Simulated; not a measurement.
Chalcopyrite AgGaSe₂, treated with r²SCAN (plane waves, PAW).

Settings: plane-wave cutoff 560 eV, 8×8×8 k mesh, Fermi–Dirac smearing 0.01 eV, no spin polarisation, scalar-relativistic PAW data made under PBE.

Response to compression and expansion:

Shape and atoms are relaxed at each volume.

```json
[
 {"V (Å³/atom)": "23.880", "P (GPa)": "2.58", "direct gap at Γ (eV)": "0.958", "c (Å)": "10.785", "a (Å)": "5.952"},
 {"V (Å³/atom)": "24.377", "P (GPa)": "1.22", "direct gap at Γ (eV)": "0.896", "c (Å)": "10.907", "a (Å)": "5.980"},
 {"V (Å³/atom)": "24.875", "P (GPa)": "0.00", "direct gap at Γ (eV)": "0.840", "c (Å)": "10.998", "a (Å)": "6.016"},
 {"V (Å³/atom)": "25.372", "P (GPa)": "-1.09", "direct gap at Γ (eV)": "0.788", "c (Å)": "11.088", "a (Å)": "6.051"},
 {"V (Å³/atom)": "25.869", "P (GPa)": "-2.05", "direct gap at Γ (eV)": "0.739", "c (Å)": "11.178", "a (Å)": "6.085"}
]
```

A straight line through the gaps at Γ against ln V gives a volume deformation potential dE_g(Γ)/d ln V of -2.7 eV: the gap at Γ widens under compression.

Measured, for comparison: band gap 1.83 eV (temperature not stated, no zero-point or thermal correction, direct or pseudo-direct at Γ; as tabulated in Ghosh et al. (2024), arXiv:2401.16805).

Spin–orbit coupling is not included.

The program is a code for electronic structure.
